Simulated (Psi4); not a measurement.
# C3H6S (propylene sulfide) at M06-2X/6-31G(d) (spherical functions)

What is the energy change on altering one bond length of C3H6S (propylene sulfide) at M06-2X/6-31G* (spherical functions)? 

The results are computed with Psi4 1.11.

**Measured values to compare with.**

From NIST CCCBDB, for the gas: dipole moment 1.95 D.

The results are compared with them further down.

## Step 1: The molecule

C3H6S has 10 atoms, charge 0, and is taken as a singlet. SMILES: `CC1CS1`. Geometry: relaxed at PBE0-D4/def2-TZVP.

Bond lengths: C1–C2 1.500 Å, C2–C3 1.478 Å, C2–S4 1.812 Å, C3–S4 1.804 Å, C1–H5 1.092 Å, C1–H6 1.092 Å, C1–H7 1.095 Å, C2–H8 1.087 Å, C3–H9 1.085 Å, C3–H10 1.084 Å. Some angles: C1–C2–C3 120.3°, C1–C2–S4 118.6°, C3–C2–S4 65.6°, C2–C3–S4 66.2°, C2–S4–C3 48.2°, C1–C2–H8 115.2°, C3–C2–H8 115.5°, S4–C2–H8 112.5°, C2–C1–H5 111.2°, C2–C1–H6 110.6°.

## Step 2: A single-point energy at M06-2X/6-31G(d) (spherical functions)

job.in

```
memory 2200 MB

molecule mol {
  C     -0.771860     0.975470     0.157190
  C      0.084710    -0.040410    -0.537730
  C      0.907840    -0.984260     0.246900
  S     -0.485520    -1.759240    -0.597550
  H     -1.605710     1.286790    -0.474650
  H     -1.181030     0.564280     1.081900
  H     -0.181470     1.864830     0.400890
  H      0.518080     0.286930    -1.478850
  H      0.825740    -0.939040     1.328110
  H      1.889220    -1.255360    -0.126220
  units angstrom
  symmetry c1
}

set globals {
  basis                6-31G*
  puream               true
  e_convergence        1e-09
  d_convergence        1e-08
  scf_type             pk
  dft_radial_points    99
  dft_spherical_points 590
}

result, w = energy('m06-2x', return_wfn=True)
oeprop(w, 'WIBERG_LOWDIN_INDICES', 'LOWDIN_CHARGES', 'MAYER_INDICES', title='M06-2X')
print_variables()
```

Run with:

```
$ psi4 -n 1 job.in job.out
```

job.out:

```text
[...]
  Running in c1 symmetry.
[...]
  Nuclear repulsion =  161.000948939061118
[...]
  Multiplicity = 1
[...]
  Nalpha       = 20
  Nbeta        = 20
[...]
    Number of basis functions: 72
[...]
   @RKS iter   1:  -515.85573074940794   -1.32848e-01   7.06782e-03 DIIS/ADIIS
[...]
   @RKS iter  12:  -515.99871787215022   -4.32010e-12   5.02490e-09 DIIS
[...]
    Orbital Energies [Eh]
    ---------------------
    Doubly Occupied:
       1A    -89.885520     2A    -10.586049     3A    -10.576390
       4A    -10.540679     5A     -8.247838     6A     -6.166389
       7A     -6.163906     8A     -6.158883     9A     -0.971929
      10A     -0.818488    11A     -0.698795    12A     -0.661562
      13A     -0.562146    14A     -0.510883    15A     -0.487612
      16A     -0.457988    17A     -0.432840    18A     -0.366613
      19A     -0.352072    20A     -0.277573
[...]
  @RKS Final Energy:  -515.99871787215022
   => Energetics <=
    Nuclear Repulsion Energy =            161.0009489390611179
    One-Electron Energy =               -1026.9685869668369378
    Two-Electron Energy =                 371.0597114457196994
    DFT Exchange-Correlation Energy =     -21.0907912900940850
    Empirical Dispersion Energy =           0.0000000000000000
    VV10 Nonlocal Energy =                  0.0000000000000000
    Total Energy =                       -515.9987178721502232
[...]
 Multipole Moments:
 ------------------------------------------------------------------------------------
     Multipole            Electronic (a.u.)      Nuclear  (a.u.)        Total (a.u.)
 ------------------------------------------------------------------------------------
 L = 1.  Multiply by 2.5417464519 to convert [e a0] to [Debye]
 Dipole X            :         -0.7605725            1.1980457            0.4374732
 Dipole Y            :         -5.1507000            5.8491614            0.6984615
 Dipole Z            :         -1.9690447            2.1944892            0.2254445
 Magnitude           :                                                    0.8544334
[...]
```

It took 45 s on 1 thread of Intel Xeon Platinum 8259CL at 2.50GHz (Skylake/Cascade Lake), shared host; peak memory 1.6 GiB.

## Step 3: The distorted shape at the same level

job.inp

```
memory 2200 mb

molecule {
  C     -0.948959     0.708688     0.084087
  C     -0.092389    -0.307192    -0.610833
  C      0.730741    -1.251042     0.173797
  S     -0.662619    -2.026022    -0.670653
  H     -1.782809     1.020008    -0.547753
  H     -1.358129     0.297498     1.008797
  H     -0.181470     1.864830     0.400890
  H      0.340981     0.020148    -1.551953
  H      0.648641    -1.205822     1.255007
  H      1.712121    -1.522142    -0.199323
  units angstrom
  symmetry c1
  no_reorient
  no_com
}

set globals {
  basis                6-31G*
  reference            rks
  puream               true
  e_convergence        1e-09
  d_convergence        1e-08
  scf_type             pk
  dft_radial_points    99
  dft_spherical_points 590
}

energy("m06-2x")
print_variables()
```

Run with:

```
$ psi4 job.inp job.out -n 1
```

job.out:

```text
[...]
  Running in c1 symmetry.
[...]
  Nuclear repulsion =  159.838452494314055
[...]
  Multiplicity = 1
[...]
  Nalpha       = 20
  Nbeta        = 20
[...]
    Number of basis functions: 72
[...]
   @RKS iter   1:  -515.81378877368797   -2.26258e-01   6.97574e-03 ADIIS/DIIS
[...]
   @RKS iter  12:  -515.96127126304873   -5.68434e-13   3.17415e-09 DIIS
[...]
    Orbital Energies [Eh]
    ---------------------
    Doubly Occupied:
       1A    -89.889487     2A    -10.589094     3A    -10.578375
       4A    -10.570234     5A     -8.251765     6A     -6.170272
       7A     -6.167844     8A     -6.162798     9A     -0.974228
      10A     -0.807132    11A     -0.700805    12A     -0.660197
      13A     -0.561648    14A     -0.512655    15A     -0.466794
      16A     -0.440132    17A     -0.434751    18A     -0.369265
      19A     -0.345556    20A     -0.280702
[...]
  @RKS Final Energy:  -515.96127126304873
   => Energetics <=
    Nuclear Repulsion Energy =            159.8384524943140548
    One-Electron Energy =               -1024.5850681918182090
    Two-Electron Energy =                 369.8339528194735522
    DFT Exchange-Correlation Energy =     -21.0486083850182091
    Empirical Dispersion Energy =           0.0000000000000000
    VV10 Nonlocal Energy =                  0.0000000000000000
    Total Energy =                       -515.9612712630487295
[...]
 Multipole Moments:
 ------------------------------------------------------------------------------------
     Multipole            Electronic (a.u.)      Nuclear  (a.u.)        Total (a.u.)
 ------------------------------------------------------------------------------------
 L = 1.  Multiply by 2.5417464519 to convert [e a0] to [Debye]
 Dipole X            :         25.1290194          -24.7293548            0.3996646
 Dipole Y            :         70.5558756          -69.9937701            0.5621055
 Dipole Z            :         23.7778526          -23.5884629            0.1893897
 Magnitude           :                                                    0.7152362
[...]
```

Run time: 47 s. Hardware: 1 thread of Intel Xeon Platinum 8259CL at 2.50GHz (Skylake/Cascade Lake), shared host; peak memory 1.6 GiB.

## Step 4: What came out

Level: M06-2X/6-31G* (spherical functions).

```
                                                         quantity          value
                                        first shape: total energy  -515.99872 Eh
                                       first shape: dipole moment         2.17 D
                                         first shape: HOMO energy       -7.55 eV
                                         first shape: LUMO energy        1.61 eV
                                       first shape: HOMO–LUMO gap        9.16 eV
                                    distorted shape: total energy  -515.96127 Eh
                                   distorted shape: dipole moment         1.82 D
                                     distorted shape: HOMO energy       -7.64 eV
                                     distorted shape: LUMO energy        1.36 eV
                                   distorted shape: HOMO–LUMO gap        9.00 eV
energy change with the C1–H7 bond stretched from 1.095 to 1.423 Å       1.019 eV
```

**Reading.** With the C1–H7 bond stretched from 1.095 to 1.423 Å the energy rises by 1.02 eV (98 kJ/mol). The first shape isn't relaxed at this level, so the change isn't measured from a minimum. The measured dipole moment is 1.95 D (NIST CCCBDB); the computed value is 0.22 D (11 %) too high.
